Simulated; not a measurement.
# AlPH (doublet): correlated methods under varied settings at scale of all distances = 1.720, part 2 of 2

Gaussian basis; the settings change from run to run. The steps go on from the part before.

## 7. BCCD on UHF/def2-SVPD

in.yaml reads:

```yaml
crystal:
  periodic: [false, false, false]
  atoms:
    - {symbol: Al, position_ang: [0.000000, 0.000000, 0.322672]}
    - {symbol: P, position_ang: [0.000000, 0.000000, -3.365352]}
    - {symbol: H, position_ang: [0.000000, 0.000000, 3.042680]}
basis:
  gaussian: {orbitals: def2-SVPD, point_charges: [{charge: -1.00, position_ang: [4.463, 0.499, 0.987]}]}
magnetization: {spin_polarized: true, initial_magnetization: 1}
correlation: {method: bccd, electrons: outside_noble_gas}
accuracy: high
scf: {lower_state_search: light}
output: {forces: true}
```

Started as:

```console
$ dft run in.yaml --threads 1 --pin off --events-out ev --progress --plain --max-ram 2393MiB
```

Standard output, cut to the lines that bear on the results:

```text
Functional definition: HF
  name "HF"
  cite "Fock, Z. Phys. 61, 126 (1930) doi:10.1007/BF01340294"
  parent pbe
[...]
921 factors; integrals over basis functions are off by at most 3.8e-9 eV
[...]
mean field -15861.47779005 eV, -582.8985574885 hartree, gradient 1.9e-8 eV, S^2 2.792869; 39 other end points of the search recorded, 0 dependent functions left out
determinant -15861.47779005 eV, -582.8985574885 hartree, with singles and doubles -15865.22057622 eV, -583.0361023435 hartree
determinant -15861.28662929 eV, -582.8915324602 hartree, with singles and doubles -15865.55206206 eV, -583.0482842234 hartree
determinant -15861.25550377 eV, -582.8903886186 hartree, with singles and doubles -15865.08409320 eV, -583.0310866847 hartree
determinant -15861.20969633 eV, -582.8887052260 hartree, with singles and doubles -15865.48594923 eV, -583.0458546215 hartree
[...]
10 core orbitals not correlated: weight in the atoms' cores, before any rotation towards them, 1.000 or more for the frozen orbitals, at most 0.000 for the correlated occupied ones
reference -15861.28662929 eV, -582.8915324602 hartree; 5, 4 occupied and 41, 42 virtual orbitals, 921 factors
second order -2.82625044 eV of doubles, -0.00000000 eV of singles
cycle   1  -4.34074830 eV  change   -3.7e-2 eV  update   3.5e-2
[...]
cycle  61  -4.32670985 eV  change  -5.2e-10 eV  update  8.5e-10
WARN: the results are in doubt because among natural orbitals the method converges to other amplitudes
[...]
Total energy: -15865.61333914 eV, -583.0505361144 hartree
Atom 0 at     0.000000     0.000000     0.322672 Å, force     0.343248     0.038378     1.336394 eV/Å
Atom 1 at     0.000000     0.000000    -3.365352 Å, force    -0.005210    -0.000582     0.211799 eV/Å
Atom 2 at     0.000000     0.000000     3.042680 Å, force    -0.142815    -0.015968    -1.436399 eV/Å
Dipole moment:     0.316462     0.035383    -0.399857 e Å
In doubt: among natural orbitals the method converges to other amplitudes
```

Wall time 82 s (1 thread of Arm Neoverse V1, shared host); peak memory 0.36 GiB.

From the report: ⟨S²⟩ of the determinant 2.264 (pure doublet: 0.75); correlation -4.3267 eV; largest double amplitude 0.14. The determinant is far from a pure spin state, so its energy mixes those of several spin states (harmless only where they are near-degenerate, as at dissociation). Mind the lines of doubt at the end of the log.

## 8. BCCD(T)/6-31G

in.yaml reads:

```yaml
crystal:
  periodic: [false, false, false]
  atoms:
    - {symbol: Al, position_ang: [0.000000, 0.000000, 0.322672]}
    - {symbol: P, position_ang: [0.000000, 0.000000, -3.365352]}
    - {symbol: H, position_ang: [0.000000, 0.000000, 3.042680]}
basis:
  gaussian: {orbitals: 6-31G}
magnetization: {spin_polarized: true, initial_magnetization: 1}
hamiltonian: {xc: {name: B3LYP}}
correlation: {method: bccd_t, electrons: outside_noble_gas}
```

The command is unchanged.

Standard output, cut to the lines that bear on the results:

```text
Functional definition: B3LYP
  name "B3LYP"
  cite "Stephens, Devlin, Chabalowski & Frisch, J. Phys. Chem. 98, 11623 (1994) doi:10.1021/j100096a001"
  cite "Becke, Phys. Rev. A 38, 3098 (1988) doi:10.1103/PhysRevA.38.3098"
  cite "Lee, Yang & Parr, Phys. Rev. B 37, 785 (1988) doi:10.1103/PhysRevB.37.785"
  cite "Vosko, Wilk & Nusair, Can. J. Phys. 58, 1200 (1980) doi:10.1139/p80-159"
[...]
310 factors; integrals over basis functions are off by at most 2.0e-4 eV
[...]
mean field -15895.81744111 eV, -584.1605163887 hartree, gradient 8.4e-6 eV, S^2 1.829829; 10 other end points of the search recorded, 0 dependent functions left out
10 core orbitals not correlated: weight in the atoms' cores, before any rotation towards them, 1.000 or more for the frozen orbitals, at most 0.000 for the correlated occupied ones
reference -15864.11381824 eV, -582.9954297378 hartree; 5, 4 occupied and 13, 14 virtual orbitals, 310 factors
second order -1.57468959 eV of doubles, -0.24284095 eV of singles
cycle   1  -2.07831052 eV  change   -5.4e-1 eV  update   9.2e-2
[...]
cycle  32  -3.26654347 eV  change   -5.8e-7 eV  update   1.2e-6
perturbative correction -0.28588297 eV, -0.0105060055 hartree
WARN: the results are in doubt because among natural orbitals full CI differs from the method by +1.248 eV
Total energy: -15867.66624469 eV, -583.1259790018 hartree
In doubt: among natural orbitals full CI differs from the method by +1.248 eV
```

Wall time 8 s (1 thread of Arm Neoverse V1, shared host).

From the report: ⟨S²⟩ of the determinant 1.830 (pure doublet: 0.75); correlation -3.5524 eV; largest double amplitude 0.41. The determinant is far from a pure spin state, so its energy mixes those of several spin states (harmless only where they are near-degenerate, as at dissociation). Mind the lines of doubt at the end of the log.

## 9. CCSD(T) on UHF/STO-3G

in.yaml: that of step 8 with these lines changed.

```diff
@@ -7,5 +7,5 @@
 basis:
-  gaussian: {orbitals: 6-31G}
+  gaussian: {orbitals: STO-3G, fitting: {mean_field: def2-universal-jkfit}}
 magnetization: {spin_polarized: true, initial_magnetization: 1}
-hamiltonian: {xc: {name: B3LYP}}
-correlation: {method: bccd_t, electrons: outside_noble_gas}
+correlation: {method: ccsd_t, electrons: outside_noble_gas}
+scf: {lower_state_search: full}
```

The command is unchanged.

Standard output, cut to the lines that bear on the results:

```text
Functional definition: HF
  name "HF"
  cite "Fock, Z. Phys. 61, 126 (1930) doi:10.1007/BF01340294"
  parent pbe
[...]
274 factors; integrals over basis functions are off by at most 8.1e-3 eV
[...]
mean field -15679.10643384 eV, -576.1965337636 hartree, gradient 1.6e-6 eV, S^2 2.755515; 70 other end points of the search recorded, 0 dependent functions left out
determinant -15679.10643384 eV, -576.1965337636 hartree, with singles and doubles -15679.80131131 eV, -576.2220700396 hartree
determinant -15678.91991691 eV, -576.1896793926 hartree, with singles and doubles -15679.63572178 eV, -576.2159847367 hartree
determinant -15678.30995115 eV, -576.1672635647 hartree, with singles and doubles -15680.05837142 eV, -576.2315168244 hartree
determinant -15678.27813736 eV, -576.1660944295 hartree, with singles and doubles -15680.20861843 eV, -576.2370383001 hartree
determinant -15678.11904924 eV, -576.1602480489 hartree, with singles and doubles -15679.67488922 eV, -576.2174241136 hartree
[...]
determinant -15675.77425517 eV, -576.0740784561 hartree, with no singles and doubles
determinant -15675.69837713 eV, -576.0712899895 hartree, with singles and doubles -15677.30240874 eV, -576.1302370639 hartree
10 core orbitals not correlated: weight in the atoms' cores, before any rotation towards them, 1.000 or more for the frozen orbitals, at most 0.000 for the correlated occupied ones
reference -15678.27813736 eV, -576.1660944295 hartree; 5, 4 occupied and 4, 5 virtual orbitals, 274 factors
second order -0.51110664 eV of doubles, -0.00000000 eV of singles
cycle   1  -0.77404848 eV  change   -2.6e-1 eV  update   7.3e-2
[...]
cycle  33  -2.86120034 eV  change    2.3e-6 eV  update   5.2e-7
perturbative correction -0.01570520 eV, -0.0005771554 hartree
WARN: in the space of 9 natural orbitals, full CI finds another state of this spin 0.089 eV below this run's state, or below the method's energy where it doesn't find this run's state
WARN: the results are in doubt because among natural orbitals full CI differs from the method by +1.447 eV
Total energy: -15681.15504290 eV, -576.2718187579 hartree
In doubt: among natural orbitals full CI differs from the method by +1.447 eV
```

Wall time 17 s (1 thread of Arm Neoverse V1, shared host).

From the report: ⟨S²⟩ of the determinant 2.407 (pure doublet: 0.75); correlation -2.8769 eV; T1 0.093; largest double amplitude 1.00. The determinant is far from a pure spin state, so its energy mixes those of several spin states (harmless only where they are near-degenerate, as at dissociation). Mind the lines of doubt at the end of the log.

## 10. HF/6-31G*

in.yaml reads:

```yaml
crystal:
  periodic: [false, false, false]
  atoms:
    - {symbol: Al, position_ang: [0.000000, 0.000000, 0.322672]}
    - {symbol: P, position_ang: [0.000000, 0.000000, -3.365352]}
    - {symbol: H, position_ang: [0.000000, 0.000000, 3.042680]}
basis:
  gaussian: {orbitals: "6-31G*", point_charges: [{charge: -0.50, position_ang: [3.781, -0.450, -0.948]}]}
magnetization: {spin_polarized: true, initial_magnetization: 1}
hamiltonian: {xc: hf}
output: {orbitals: {seedname: orbitals}}
```

Launched as before.

Standard output, cut to the lines that bear on the results:

```text
Functional definition: HF
  name "HF"
  cite "Fock, Z. Phys. 61, 126 (1930) doi:10.1007/BF01340294"
  parent pbe
[...]
362 factors; integrals over basis functions are off by at most 3.4e-4 eV
[...]
mean field -15865.61850699 eV, -583.0507260296 hartree, gradient 2.6e-6 eV, S^2 2.783185; 13 other end points of the search recorded, 0 dependent functions left out
reference -15865.61850699 eV, -583.0507260296 hartree; 15, 14 occupied and 25, 26 virtual orbitals, 362 factors
Total energy: -15865.61850699 eV, -583.0507260296 hartree
```

Run time: 3.2 s. Hardware: 1 thread of Arm Neoverse V1, shared host.

From the report: ⟨S²⟩ of the determinant 2.783 (pure doublet: 0.75). The determinant is far from a pure spin state, so its energy mixes those of several spin states (harmless only where they are near-degenerate, as at dissociation).

## 11. All runs side by side

Where basis and cores are those of an earlier FCI/6-31G run (-15866.7569 eV), and the state is the same kind, the miss against it is given. † marks a result that the program doubts.

| level | correlated | functions | energy (eV) | from FCI (meV) | time |
| --- | --- | --- | --- | --- | --- |
| NEVPT4(SD)(9,7)/STO-3G | valence | 19 | -15679.6614 |  | 4.8 s |
| HF/def2-SVP |  | 41 | -15858.9048 |  | 0.75 s |
| MRCISD+Q(3,9)/6-31G (beside a point charge) † | outside noble gas | 28 | -15866.9890 |  | 4.5 s |
| NEVPT2(3,2)/STO-3G † | all | 19 | -15677.2430 |  | 0.24 s |
| BCCD(T) on UHF/6-31G | valence | 28 | -15866.7015 | 55.4 | 15 s |
| BCCD on UHF/def2-SVPD (beside a point charge) † | outside noble gas | 56 | -15865.6133 |  | 82 s |
| BCCD(T)/6-31G (on B3LYP orbitals) † | outside noble gas | 28 | -15867.6662 | -909.3 | 8 s |
| CCSD(T) on UHF/STO-3G † | outside noble gas | 19 | -15681.1550 |  | 17 s |
| HF/6-31G* (beside a point charge) |  | 40 | -15865.6185 |  | 3.2 s |

## 12. Results

The summary covers parts 1 to 2.

```
quantity                                                  value
    runs                                                      9
quickest                           NEVPT2(3,2)/STO-3G †, 0.24 s
 slowest  BCCD on UHF/def2-SVPD (beside a point charge) †, 82 s
```

Total energies in different bases, with other cores or another treatment of relativity can't be set against each other. BCCD on UHF/def2-SVPD (beside a point charge) † took 342 times as long as NEVPT2(3,2)/STO-3G †; the jobs differ in more than the method. Among the correlated runs with a miss given, it spans -909 to +55 meV. Cores frozen from Kohn-Sham orbitals shift the total energy.
